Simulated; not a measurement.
# BCCl (singlet): correlated methods under varied settings

Aim: run BCCl (singlet) at one geometry under a spread of methods and options, and see what each costs and gives.

The runs use an electronic-structure code, Gaussian basis; the settings change from run to run.

25 further runs of the same task are left out: 12 that didn't finish, 13 set aside as unsound or not needed.

## 1. The geometry

The geometry is a PBE0/def2-TZVP stationary point (not a proven minimum) of the parent state, kept for this charge and spin.

3 atoms, charge 0, spin multiplicity 1.

Atoms are counted from 1 here; the program's logs count them from 0.

Bond lengths: C1–B2 1.456 Å, B2–Cl3 1.674 Å. Angles: C1–B2–Cl3 180.0°.

## 2. HF/6-31G

Input file in.yaml:

```yaml
crystal:
  periodic: [false, false, false]
  atoms:
    - {symbol: C, position_ang: [0.000000, 0.000000, -1.528560]}
    - {symbol: B, position_ang: [0.000000, 0.000000, -0.072637]}
    - {symbol: Cl, position_ang: [0.000000, 0.000000, 1.601197]}
basis:
  gaussian: {orbitals: 6-31G}
magnetization: {spin_polarized: true, initial_magnetization: 0}
hamiltonian: {xc: hf}
output: {orbitals: {seedname: orbitals}}
```

Run with:

```console
$ dft run in.yaml --threads 1 --pin off --events-out ev --progress --plain --max-ram 2393MiB
```

The log of the run:

```text
Functional definition: HF
  name "HF"
  cite "Fock, Z. Phys. 61, 126 (1930) doi:10.1007/BF01340294"
  parent pbe
  exchange = exact_x
  correlation = 0
393 factors; integrals over basis functions are off by at most 1.4e-4 eV
mean field evaluation 1: about -14197.3930 eV, gradient 1.1e1 eV
mean field evaluation 2: about -14197.3986 eV, gradient 1.1e1 eV
mean field evaluation 4: about -14198.5623 eV, gradient 1.6e0 eV
mean field evaluation 8: about -14198.6234 eV, gradient 6.0e-2 eV
mean field evaluation 16: about -14198.7768 eV, gradient 9.7e-1 eV
mean field evaluation 32: about -14198.4823 eV, gradient 1.8e0 eV
mean field evaluation 64: about -14198.6234 eV, gradient 1.1e-3 eV
mean field evaluation 96: about -14198.8226 eV, gradient 4.2e0 eV
mean field evaluation 128: about -14199.4436 eV, gradient 1.8e0 eV
mean field evaluation 160: about -14199.1736 eV, gradient 2.3e0 eV
mean field evaluation 192: about -14196.8297 eV, gradient 9.6e0 eV
mean field -14199.52941056 eV, -521.8230810514 hartree, gradient 2.2e-5 eV, S^2 1.000354; 10 other end points of the search recorded, 0 dependent functions left out
reference -14199.52941056 eV, -521.8230810514 hartree; 14, 14 occupied and 17, 17 virtual orbitals, 393 factors
Total energy: -14199.52941056 eV, -521.8230810514 hartree
```

It took 7 s on 1 thread of Intel Xeon at 2.50GHz, shared host.

From the report: ⟨S²⟩ of the determinant 1.000 (pure singlet: 0.00). The determinant is far from a pure spin state, so its energy mixes those of several spin states (harmless only where they are near-degenerate, as at dissociation).

## 3. CCSD(T) on RHF/cc-pVDZ

Input file in.yaml:

```yaml
crystal:
  periodic: [false, false, false]
  atoms:
    - {symbol: C, position_ang: [0.000000, 0.000000, -1.528560]}
    - {symbol: B, position_ang: [0.000000, 0.000000, -0.072637]}
    - {symbol: Cl, position_ang: [0.000000, 0.000000, 1.601197]}
basis:
  gaussian: {orbitals: cc-pVDZ}
magnetization: {spin_polarized: false}
correlation: {method: ccsd_t, electrons: outside_noble_gas}
scf: {lower_state_search: off}
output: {forces: true}
```

Same command.

The log of the run (excerpt; [...] marks lines left out):

```text
Functional definition: HF
  name "HF"
  cite "Fock, Z. Phys. 61, 126 (1930) doi:10.1007/BF01340294"
  parent pbe
[...]
460 factors; integrals over basis functions are off by at most 1.3e-3 eV
[...]
mean field -14200.92584262 eV, -521.8743989832 hartree, gradient 2.7e-6 eV, S^2 0.000000; 0 other end points of the search recorded, 0 dependent functions left out; unrestricted orbitals would lower it
7 core orbitals not correlated: weight in the atoms' cores, before any rotation towards them, 1.000 or more for the frozen orbitals, at most 0.000 for the correlated occupied ones
reference -14200.92584262 eV, -521.8743989832 hartree; 7, 7 occupied and 32, 32 virtual orbitals, 460 factors
second order -8.00258805 eV of doubles, -0.00000000 eV of singles
cycle   1  -8.67757007 eV  change   -6.7e-1 eV  update   8.7e-2
[...]
cycle  17  -9.10857567 eV  change   -1.0e-7 eV  update   9.6e-7
perturbative correction -0.33467848 eV, -0.0122992074 hartree
[...]
Total energy: -14210.36909678 eV, -522.2214321726 hartree
Atom 0 at     0.000000     0.000000    -1.528560 Å, force     0.000000    -0.000000    -1.401652 eV/Å
Atom 1 at     0.000000     0.000000    -0.072637 Å, force     0.000000    -0.000000     0.462921 eV/Å
Atom 2 at     0.000000     0.000000     1.601197 Å, force     0.000000     0.000000     0.938731 eV/Å
Dipole moment:    -0.000000    -0.000000     0.617046 e Å
Checks for a lower state left out: starts, cluster_reference, orbital_swaps, neighbouring_geometries, increment
```

Wall time 4.7 s (1 thread of Intel Xeon at 2.50GHz, shared host).

From the report: correlation -9.4433 eV; T1 0.019; largest double amplitude 0.12.

## 4. CCSDT/STO-3G

Input file in.yaml:

```yaml
crystal:
  periodic: [false, false, false]
  atoms:
    - {symbol: C, position_ang: [0.000000, 0.000000, -1.528560]}
    - {symbol: B, position_ang: [0.000000, 0.000000, -0.072637]}
    - {symbol: Cl, position_ang: [0.000000, 0.000000, 1.601197]}
basis:
  gaussian: {orbitals: STO-3G}
magnetization: {spin_polarized: false}
hamiltonian: {xc: {name: PBE}}
correlation: {method: ccsdt, electrons: outside_noble_gas}
```

Same command.

The log of the run (excerpt; [...] marks lines left out):

```text
Functional definition: PBE
  name "PBE"
  cite "Perdew, Burke & Ernzerhof, Phys. Rev. Lett. 77, 3865 (1996) doi:10.1103/PhysRevLett.77.3865"
  parent pbe
[...]
315 factors; integrals over basis functions are off by at most 4.6e-8 eV
[...]
mean field -14063.26321960 eV, -516.8153908983 hartree, gradient 1.6e-6 eV, S^2 0.000000; 5 other end points of the search recorded, 0 dependent functions left out; unrestricted orbitals would lower it
unrestricted determinant -14045.04345438 eV, -516.1458268760 hartree, S^2 1.0000
7 core orbitals not correlated: weight in the atoms' cores, before any rotation towards them, 1.000 or more for the frozen orbitals, at most 0.000 for the correlated occupied ones
reference -14043.58797212 eV, -516.0923388895 hartree; 7, 7 occupied and 5, 5 virtual orbitals, 315 factors
second order -2.94712502 eV of doubles, -0.33713784 eV of singles
cycle   1  -3.44850659 eV  change   -1.9e-1 eV  update   1.0e-1
[...]
cycle  35  -4.03818406 eV  change   -2.9e-7 eV  update   2.7e-7
Total energy: -14047.62615618 eV, -516.2407394164 hartree
```

Run time: 7 s. Hardware: 1 thread of Intel Xeon at 2.50GHz, shared host.

From the report: correlation -4.0382 eV; T1 0.020; largest double amplitude 0.21. The orbitals are Kohn-Sham ones, so correlation energy and T1 don't compare with those on Hartree-Fock orbitals.

## 5. CCSD on RHF/aug-cc-pVDZ

in.yaml: that of step 4 with these lines changed.

```diff
@@ -7,5 +7,6 @@
 basis:
-  gaussian: {orbitals: STO-3G}
+  gaussian: {orbitals: aug-cc-pVDZ}
 magnetization: {spin_polarized: false}
-hamiltonian: {xc: {name: PBE}}
-correlation: {method: ccsdt, electrons: outside_noble_gas}
+correlation: {method: ccsd, electrons: outside_noble_gas}
+scf: {lower_state_search: light}
+output: {forces: true}
```

Same command.

The log of the run (excerpt; [...] marks lines left out):

```text
Functional definition: HF
  name "HF"
  cite "Fock, Z. Phys. 61, 126 (1930) doi:10.1007/BF01340294"
  parent pbe
[...]
736 factors; integrals over basis functions are off by at most 1.1e-3 eV
[...]
mean field -14201.05267806 eV, -521.8790600996 hartree, gradient 2.5e-6 eV, S^2 0.000000; 5 other end points of the search recorded, 0 dependent functions left out; unrestricted orbitals would lower it
[...]
determinant -14201.05267806 eV, -521.8790600996 hartree, with singles and doubles -14210.56380166 eV, -522.2285874448 hartree
determinant -14196.90172834 eV, -521.7265155107 hartree, with singles and doubles -14207.88389970 eV, -522.1301028642 hartree
unrestricted determinant -14202.16138444 eV, -521.9198043076 hartree, S^2 1.0107
7 core orbitals not correlated: weight in the atoms' cores, before any rotation towards them, 1.000 or more for the frozen orbitals, at most 0.000 for the correlated occupied ones
reference -14201.05267806 eV, -521.8790600996 hartree; 7, 7 occupied and 59, 59 virtual orbitals, 736 factors
second order -8.41027857 eV of doubles, -0.00000000 eV of singles
cycle   1  -9.49314903 eV  change   -1.8e-1 eV  update   1.9e-2
[...]
cycle  14  -9.50867666 eV  change   -1.3e-6 eV  update   1.6e-6
[...]
Total energy: -14210.56135472 eV, -522.2284975217 hartree
Atom 0 at     0.000000     0.000000    -1.528560 Å, force    -0.000000    -0.000000    -1.188230 eV/Å
Atom 1 at     0.000000     0.000000    -0.072637 Å, force    -0.000000     0.000000     0.287312 eV/Å
Atom 2 at     0.000000     0.000000     1.601197 Å, force    -0.000000    -0.000000     0.900918 eV/Å
Dipole moment:     0.000000    -0.000000     0.631581 e Å
```

Run time: 23 s. Hardware: 1 thread of Intel Xeon at 2.50GHz, shared host.

From the report: correlation -9.5087 eV; T1 0.018; largest double amplitude 0.09.

## 6. BCCD/6-31G

in.yaml: that of step 5 with these lines changed.

```diff
@@ -7,5 +7,6 @@
 basis:
-  gaussian: {orbitals: aug-cc-pVDZ}
-magnetization: {spin_polarized: false}
-correlation: {method: ccsd, electrons: outside_noble_gas}
+  gaussian: {orbitals: 6-31G}
+magnetization: {spin_polarized: true, initial_magnetization: 0}
+hamiltonian: {xc: {name: r2SCAN}}
+correlation: {method: bccd, electrons: outside_noble_gas}
 scf: {lower_state_search: light}
```

Same command.

The log of the run (excerpt; [...] marks lines left out):

```text
Functional definition: r2SCAN
  name "r2SCAN"
  cite "Furness, Kaplan, Ning, Perdew & Sun, J. Phys. Chem. Lett. 11, 8208 (2020) doi:10.1021/acs.jpclett.0c02405"
  cite "Furness, Kaplan, Ning, Perdew & Sun, J. Phys. Chem. Lett. 11, 9248 (2020) doi:10.1021/acs.jpclett.0c03077"
  parent r2scan
[...]
393 factors; integrals over basis functions are off by at most 1.4e-4 eV
[...]
mean field -14227.29022787 eV, -522.8432722704 hartree, gradient 1.4e-6 eV, S^2 1.000612; 14 other end points of the search recorded, 0 dependent functions left out
7 core orbitals not correlated: weight in the atoms' cores, before any rotation towards them, 1.000 or more for the frozen orbitals, at most 0.000 for the correlated occupied ones
reference -14199.12714144 eV, -521.8082979337 hartree; 7, 7 occupied and 17, 17 virtual orbitals, 393 factors
second order -4.15359450 eV of doubles, -0.27622259 eV of singles
cycle   1  -4.53606120 eV  change   -1.2e-1 eV  update   9.7e-2
[...]
cycle  18  -4.88093458 eV  change    1.8e-7 eV  update   2.4e-7
WARN: the results are in doubt because among natural orbitals full CI differs from the method by +0.431 eV
[...]
Total energy: -14204.00807601 eV, -521.9876689710 hartree
Atom 0 at     0.000000     0.000000    -1.528560 Å, force     0.000000    -0.000000    -1.154244 eV/Å
Atom 1 at     0.000000     0.000000    -0.072637 Å, force     0.000000     0.000000    -1.070915 eV/Å
Atom 2 at     0.000000     0.000000     1.601197 Å, force     0.000000    -0.000000     2.225159 eV/Å
Dipole moment:    -0.000000     0.000000     0.475415 e Å
In doubt: among natural orbitals full CI differs from the method by +0.431 eV
```

It took 41 s on 1 thread of Intel Xeon at 2.50GHz, shared host.

From the report: ⟨S²⟩ of the determinant 1.001 (pure singlet: 0.00); correlation -4.8809 eV; largest double amplitude 0.22. The determinant is far from a pure spin state, so its energy mixes those of several spin states (harmless only where they are near-degenerate, as at dissociation). Mind the lines of doubt at the end of the log.

## 7. All runs side by side

 † marks a result that the program doubts.

| level | correlated | functions | energy (eV) | time |
| --- | --- | --- | --- | --- |
| HF/6-31G |  | 31 | -14199.5294 | 7 s |
| CCSD(T) on RHF/cc-pVDZ | outside noble gas | 46 | -14210.3691 | 4.7 s |
| CCSDT/STO-3G (on PBE orbitals) | outside noble gas | 19 | -14047.6262 | 7 s |
| CCSD on RHF/aug-cc-pVDZ | outside noble gas | 73 | -14210.5614 | 23 s |
| BCCD/6-31G (on r2SCAN orbitals) † | outside noble gas | 31 | -14204.0081 | 41 s |

## 8. What came out

| quantity | value |
| --- | --- |
| runs | 5 |
| quickest | CCSD(T) on RHF/cc-pVDZ, 4.7 s |
| slowest | BCCD/6-31G (on r2SCAN orbitals) †, 41 s |

Total energies in different bases, with other cores or another treatment of relativity can't be set against each other. BCCD/6-31G (on r2SCAN orbitals) † took 9 times as long as CCSD(T) on RHF/cc-pVDZ; the jobs differ in more than the method.
